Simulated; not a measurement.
ZnSnAs₂:
```
ZnSnAs2
1.0
   -2.96857     2.96857     5.96232
    2.96857    -2.96857     5.96232
    2.96857     2.96857    -5.96232
Sn As Zn
2 4 2
Direct
  0.50000   0.50000   0.00000
  0.25000   0.75000   0.50000
  0.37500   0.35119   0.47619
  0.64881   0.12500   0.02381
  0.87500   0.89881   0.52381
  0.10119   0.62500   0.97619
  0.00000   0.00000   0.00000
  0.75000   0.25000   0.50000
```

Relaxed with PBE. Special points in fractions of this cell's reciprocal vectors: Γ (0.000, 0.000, 0.000); X (0.000, 0.000, 0.500); P (0.250, 0.250, 0.250); N (0.000, 0.500, 0.000); M (0.500, 0.500, -0.500); S (0.312, 0.688, -0.312); S0 (-0.312, 0.312, 0.312); R (-0.124, 0.124, 0.500); G (0.500, 0.500, -0.124).

Q: List the band energies nearest the Fermi level at these points for PBE in a plane-wave PAW code.

A: In eV from the Fermi level; about four levels below and three above (degenerate sets whole), none deeper than 8.9 eV; points with the same levels are listed once.

```json
[
 {"k": "Γ", "below": "-0.28 -0.02 -0.02 -0.02", "above": "1.29 1.38 3.10 3.10"},
 {"k": "X", "below": "-1.06 -1.06 -0.80 -0.80", "above": "0.51 0.51 2.41 2.41"},
 {"k": "P", "below": "-1.06 -1.06 -1.03 -1.03", "above": "1.13 1.13 2.18 2.18"},
 {"k": "N", "below": "-2.15 -1.80 -1.39 -0.97", "above": "2.00 2.19 2.49"},
 {"k": "M", "below": "-1.65 -1.65 -1.29 -1.29", "above": "1.12 1.12 1.29 1.29"},
 {"k": "S", "below": "-2.06 -1.78 -1.12 -0.90", "above": "1.36 2.00 2.04"},
 {"k": "R", "below": "-1.20 -1.20 -1.04 -1.04", "above": "0.88 0.88 3.02 3.02"}
]
```

Space group I-42d (chalcopyrite). The workflow started from an entry of the Crystallography Open Database (COD). Its standing as an ambient phase is unchecked. The PBE relaxation kept the symmetry of its start; whether a distortion lowers the energy is not shown. The measured gap is 0.75 eV (direct or pseudo-direct at Γ; temperature not stated; as given in Arghya Ghosh, Subrata Jana, Dimple Rani et al., Physical review. B. (2024), arXiv:2401.16805), which this level misses. The Fermi level of a semimetal is unsure by some 0.05 eV on such meshes. Spin–orbit coupling is left out wherever it is not named.

Potentials: the later of the program's two PAW sets.
